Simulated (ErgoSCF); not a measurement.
# C2H4O (oxirane) at B3LYP/6-311++G(d,p)

We compute the energy of C2H4O (oxirane). 

The calculation is run with ErgoSCF 3.8.

1 further run of the same task is left out (set aside as unsound or not needed).

**The experiment to reproduce.**

From NIST CCCBDB, for the gas: dipole moment 1.89 D.

The results are compared with them further down.

## (1) The system as given

C2H4O: 7 atoms, total charge 0, spin state singlet. As SMILES, `C1CO1`. The coordinates come from a PBE0-D4/def2-TZVP relaxation.

Bond lengths: C1–C2 1.458 Å, C1–O3 1.416 Å, C2–O3 1.416 Å, C1–H4 1.087 Å, C1–H5 1.087 Å, C2–H6 1.087 Å, C2–H7 1.087 Å. Some angles: C1–C2–O3 59.0°, C2–C1–O3 59.0°, C1–O3–C2 62.0°, C1–C2–H6 119.5°, C1–C2–H7 119.5°, O3–C2–H6 115.3°, O3–C2–H7 115.3°, C2–C1–H4 119.5°, C2–C1–H5 119.5°, O3–C1–H4 115.3°.

## (2) The energy at B3LYP/6-311++G(d,p)

input.xyz

```xyz
7

C     -0.604500    -0.272900    -0.303700
C      0.650000     0.164200     0.297000
O     -0.339900     1.100600    -0.086300
H     -0.619200    -0.584700    -1.344900
H     -1.378400    -0.703100     0.326900
H      0.797000     0.054800     1.368500
H      1.556200     0.173200    -0.303300
```

Command:

```bash
ergo -m input.xyz -e 'set_nthreads(1)' -e 'tmpdir = "."' -e 'scf.max_number_of_iterations = 100' -e 'scf.output_mulliken_pop = 1' -e 'scf.use_diagonalization = 1' -e 'basis = "6-311++Gss"' -e 'run "B3LYP-G"'
```

Standard output:

```text
[...]
INDF Weighted mixed functional:
[...]
INSC Energy   1 =        -61.90504463104
[...]
INDE E_LUMO =         -0.00482434493
[...]
INSC Energy  26 =       -153.83577679575  ( diff     -0.000000000000284 )
[...]
RESC CONVERGED after  26 iterations.
RESC FINAL ENERGY:       -153.83577679575
[...]
INSC SCF: dipole_moment_x [atomic units] =       0.24080938
INSC SCF: dipole_moment_y [atomic units] =      -0.76693776
INSC SCF: dipole_moment_z [atomic units] =       0.05506744
[...]
```

It took 62 s on 1 thread of Arm Neoverse V1, shared host; peak memory 0.26 GiB.

## (3) Results

Level: B3LYP/6-311++G**.

| quantity | value |
| --- | --- |
| total energy | -153.83578 Eh |
| dipole moment | 2.05 D |

What this shows: Experiment gives 1.89 D for the dipole moment (NIST CCCBDB), so the computed value is 0.16 D (8 %) too high.
